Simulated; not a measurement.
We consider fcc Pb, described by LC-ωPBE (plane waves, PAW).

Run with plane-wave cutoff 460 eV, 12×12×12 k mesh, Fermi–Dirac smearing 0.05 eV, scalar-relativistic PAW data made under PBE.

Computed at the level's own relaxed cell.

### Question
Predict the equilibrium volume per atom and lattice constant a.

### Answer

- equilibrium volume per atom = 29.54 Å³/atom
- lattice constant a = 4.907 Å

Measured, for comparison: equilibrium volume per atom 29.45 Å³/atom (low-temperature or extrapolated to 0 K; zero-point anharmonic expansion removed; as tabulated in Csonka et al. (2009), arXiv:0903.4037); lattice constant a 4.902 Å (low-temperature or extrapolated to 0 K; zero-point anharmonic expansion removed, our sources range from 4.902 to 4.912; as tabulated in Csonka et al. (2009), arXiv:0903.4037). Computed (rounded) less measured: equilibrium volume per atom +0.3 %, lattice constant a +0.1 % (inside the range of the sources held).

The volume comes from a fit of energies; a fit of the pressures at the same volumes gives 29.70 Å³/atom. The differences from measurement are thus within the numerical scatter and don't show how accurate the functional is.

Spin–orbit coupling is not included; it can shift volumes and moduli of such heavy elements.

Computing time: around 60 core-minutes (rough).
